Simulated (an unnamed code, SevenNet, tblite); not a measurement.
**How well does each level of theory give the c axis length of 1T (CdI2-type) ZrS2?**

Reference value: 5.805 Å (measured, temperature not stated, zero-point anharmonic expansion removed (computed with revB86b-DF2); no thermal correction; as tabulated in Björkman (2014), arXiv:1406.2436).

```
level (code)           value (Å)
---------------------  ---------
GFN2-xTB (tblite)          5.073
SevenNet-l3i5              6.583
LDA (unnamed code)               5.653
PBE (unnamed code)                   …
PBEsol (unnamed code)                …
PBE-D3(BJ) (unnamed code)        5.720
rVV10 (unnamed code)             5.830
r²SCAN (unnamed code)            6.097
r²SCAN-D4 (unnamed code)             …
r²SCAN+rVV10 (unnamed code)      5.860
HSE06 (unnamed code)             6.563
PBE0 (unnamed code)                  …
```

Question: Fill in the missing entries.

Answer: 
- PBE (unnamed code), value (Å): 6.740
- PBEsol (unnamed code), value (Å): 5.886
- r²SCAN-D4 (unnamed code), value (Å): 5.933
- PBE0 (unnamed code), value (Å): 6.575

Differences against the reference: GFN2-xTB -12.6 %, SevenNet-l3i5 +13.4 %, LDA -2.62 %, PBE +16.1 %, PBEsol +1.40 %, PBE-D3(BJ) -1.46 %, rVV10 +0.43 %, r²SCAN +5.03 %, r²SCAN-D4 +2.20 %, r²SCAN+rVV10 +0.95 %, HSE06 +13.1 %, PBE0 +13.3 %.

Leaving aside GFN2-xTB (doubt noted below): The reference's temperature isn't stated, so close values are not ranked against it. Off by more than 1.75 %, or 2.45 % on the side where a correction would as a rule narrow the miss (bounds picked here): PBE (+16.1 %), SevenNet-l3i5 (+13.4 %), PBE0 (+13.3 %), HSE06 (+13.1 %), r²SCAN (+5.03 %), LDA (-2.62 %), r²SCAN-D4 (+2.20 %).

Zero-point expansion is removed from the measured value but thermal expansion isn't, so thermal vibrations still enter the comparison.  GFN2-xTB: the cell has another shape than the first-principles ones, perhaps another minimum in the same group. SevenNet-l3i5: it was trained on PBE data without a dispersion term, and its long c axis is close to PBE's. GFN2-xTB: the method was fitted mainly to molecules. GFN2-xTB: the run uses a supercell at the zone centre in place of a k mesh. LDA: LDA has no dispersion term either, though it tends to give short spacings of layers, chains or molecules. PBE, r²SCAN, HSE06, PBE0: for a layered or molecular solid the relaxed cell lies over 5 % above the published volume, where the minimum can be shallow. PBE, PBEsol, r²SCAN, HSE06, PBE0: the cell comes from a level without a dispersion term, which matters for the spacing of layers, chains or molecules. Cutoffs and k meshes differ between the levels. The unnamed code's density-functional and Hartree–Fock values are scalar-relativistic unless marked +SOC, with PAW data made under PBE.

Machine-learned potentials (SevenNet-l3i5) are trained on DFT data: a solid inside that data is no test of them.

Differences are worked out from the printed values.
